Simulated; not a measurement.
2H MoSe₂

The numbers are results of r²SCAN (PAW), not measurements.

Settings: plane-wave cutoff 500 eV, 12×12×4 k mesh (along the axes of the cell as run), gaussian smearing 0.02 eV, no spin polarisation, scalar-relativistic PAW data made under PBE.

Cell: relaxed at this level.

For 2H MoSe₂, the equilibrium volume per atom comes out as 21.70 Å³/atom, the lattice constant a comes out as 3.320 Å and the lattice parameter c is 13.638 Å. The band gap is 1.21 eV (on the SCF k mesh).

Measured, for comparison: band gap 1.09 eV (room temperature, no zero-point or thermal correction, bulk 2H; as tabulated in Bastos et al. (2019), arXiv:1903.08112); lattice constant a 3.289 Å, lattice parameter c 12.927 Å (300 K, no zero-point or thermal correction; as tabulated in arXiv:1605.07067). Computed (rounded) less measured: lattice constant a +0.9 %, lattice parameter c +5.5 %.

Note: the cell comes from a level without a dispersion term, which matters for the spacing of layers, chains or molecules; the cell has widely spaced layers and the level no dispersion term, so their spacing and the moduli can rest on weak binding.

Spin–orbit coupling is not included.

Static lattice: no zero-point or thermal effects.
